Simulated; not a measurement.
Problem. Li (bcc (W type), space group No. 229) is relaxed with PBEsol (plane waves, PAW). What lattice parameters of the conventional cell result?

Solution. a = 3.434 Å.

Measured, for comparison: a (Å) 3.449 [static lattice; 0 K; as given in Gábor I. Csonka, John P. Perdew, Adrienn Ruzsinszky et al., Physical Review B (2009), arXiv:0903.4037] against 3.434. The calculation is for a static lattice.

Space group Im-3m (bcc (W type)). The PBEsol relaxation kept the symmetry of its start.

Potentials: the earlier of the program's two PAW sets. The files were generated under PBE; for other functionals the program regenerates the frozen cores, and for LDA and PBEsol the local potential too.
